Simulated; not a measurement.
# Lattice thermal conductivity of rock salt KCl

Method: the linearised phonon Boltzmann equation (three-phonon plus isotope scattering); DFT at the LDA level; third-order constants from a 54-atom supercell out to 6.4 Å, harmonic mesh 6×6×6, k mesh 6×6×6, scattering mesh 15×15×15. Unless called populations, κ holds the coherence term between modes besides the Boltzmann populations.

```json
[
 {"T (K)": "100", "κ (W/m/K)": "32", "κ, relaxation time": "24", "coherences (mean)": "0.089"},
 {"T (K)": "150", "κ (W/m/K)": "23", "κ, relaxation time": "17", "coherences (mean)": "0.11"},
 {"T (K)": "200", "κ (W/m/K)": "18", "κ, relaxation time": "13", "coherences (mean)": "0.11"},
 {"T (K)": "250", "κ (W/m/K)": "14", "κ, relaxation time": "10", "coherences (mean)": "0.12"},
 {"T (K)": "300", "κ (W/m/K)": "12", "κ, relaxation time": "8.6", "coherences (mean)": "0.13"},
 {"T (K)": "400", "κ (W/m/K)": "9.4", "κ, relaxation time": "6.6", "coherences (mean)": "0.14"},
 {"T (K)": "500", "κ (W/m/K)": "7.6", "κ, relaxation time": "5.3", "coherences (mean)": "0.15"},
 {"T (K)": "600", "κ (W/m/K)": "6.4", "κ, relaxation time": "4.5", "coherences (mean)": "0.16"},
 {"T (K)": "800", "κ (W/m/K)": "4.9", "κ, relaxation time": "3.4", "coherences (mean)": "0.17"}
]
```

```yaml
highest_phonon_frequency: 6.6 THz
exponent n of κ ∝ T⁻ⁿ above 300 K: 0.93
```

Computed at 300 K against measurement: lattice thermal conductivity 12.3 computed, 7.10 measured W/(m K) (+73 %; Cormac Toher, Corey Oses, Jose J. Plata et al., Physical Review Materials (2017), arXiv:1611.05714).  

The cell was held at its static LDA volume at every temperature, so thermal expansion is left out, as is four-phonon scattering. Both usually lower κ, the more so the hotter the crystal, so the miss isn't the functional's alone.

Supercell, cutoff and meshes were set by a common rule and not converged for this crystal in particular.

Whether this phase is the stable one at each condition was not tested.

The PAW data sets were generated under PBE and serve the other functionals too.
